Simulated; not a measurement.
# Computed properties of Te

Te:
```
Te
1.0
    4.52493     0.00000     0.00000
   -2.26247     3.91871     0.00000
    0.00000     0.00000     5.95080
Te
3
Direct
  0.26783   0.00000   0.33333
  0.00000   0.26783   0.66667
  0.73217   0.73217   0.00000
```

Space group P3_121 (No. 152), trigonal Se type; conventional cell a = b = 4.5249 Å, c = 5.9508 Å, α = β = 90.00°, γ = 120.00°.

Method: the unnamed program at the PBE level (PAW). Geometry: relaxed at this level of theory. Other levels are named where they apply.

**Cell and energy**

```json
{
  "volume_per_atom": "35.17 Å³",
  "density": "6.02 g/cm³"
}
```

**Electronic structure**

```json
{
 "band_gap": "0.21 eV (indirect)",
 "valence_band_maximum": "on the H–K line, 6 % of the way from H",
 "conduction_band_minimum": "at H (2 equivalent valleys)",
 "smallest_direct_gap_on_the_standard_path": "0.23 eV"
}
```

**Mechanics**

```json
{
 "Bulk modulus (Birch–Murnaghan fit)": "17.2 GPa",
 "Pressure derivative B′": "9.9",
 "Elastic constants (relaxed ions, GPa)": "C11 = 28.0, C12 = 6.7, C13 = 19.2, C14 = 10.1, C33 = 62.4, C44 = 28.6",
 "mechanical_stability": "stable (all eigenvalues of C positive)",
 "hill_bulk_and_shear_moduli": "20.2 and 14.4 GPa",
 "Young's modulus": "34.9 GPa",
 "Poisson's ratio": "0.21",
 "debye_temperature_from_the_elastic_constants": "155 K"
}
```

Measured values beside these (the calculation is for a static lattice, so differences also hold thermal and zero-point effects unless the basis says static lattice):

| quantity | measured | PBE | basis and source |
|---|---|---|---|
| gap (eV) | 0.33 | 0.21 (no spin–orbit coupling) | compiled measured gap; kind and temperature not stated; temperature not stated; as given in Manish Kothakonda, Aaron D. Kaplan, Eric B. Isaacs et al., ACS Materials Au (2022), arXiv:2208.02841 |
| V (Å³/atom) | 33.30 | 35.17 | static lattice; 0 K; as given in K. Lejaeghere, V. Van Speybroeck, G. Van Oost et al., Critical reviews in solid state and materials sciences (2013), arXiv:1204.2733 |
| B₀ (GPa) | 19.0 | 17.2 | temperature not stated; as given in Seho Yi, Zhili Zhu, Xiaolin Cai et al., Inorganic Chemistry (2018), arXiv:1712.00894 |
| C11 (GPa) | 33.0 | 28.0 | temperature not stated; as given in Seho Yi, Zhili Zhu, Xiaolin Cai et al., Inorganic Chemistry (2018), arXiv:1712.00894 |
| C12 (GPa) | 8.0 | 6.7 | temperature not stated; as given in Seho Yi, Zhili Zhu, Xiaolin Cai et al., Inorganic Chemistry (2018), arXiv:1712.00894 |
| C13 (GPa) | 26.0 | 19.2 | temperature not stated; as given in Seho Yi, Zhili Zhu, Xiaolin Cai et al., Inorganic Chemistry (2018), arXiv:1712.00894 |
| C33 (GPa) | 72.0 | 62.4 | temperature not stated; as given in Seho Yi, Zhili Zhu, Xiaolin Cai et al., Inorganic Chemistry (2018), arXiv:1712.00894 |
| C44 (GPa) | 31.0 | 28.6 | temperature not stated; as given in Seho Yi, Zhili Zhu, Xiaolin Cai et al., Inorganic Chemistry (2018), arXiv:1712.00894 |

The PBE relaxation kept the symmetry of its start. A crystal of weakly bound chains computed without a dispersion correction: the cell and the soft elastic constants depend strongly on that. Scalar-relativistic: spin–orbit coupling is off unless named, which matters more the heavier the elements.

Potentials: the later of the program's two PAW sets.
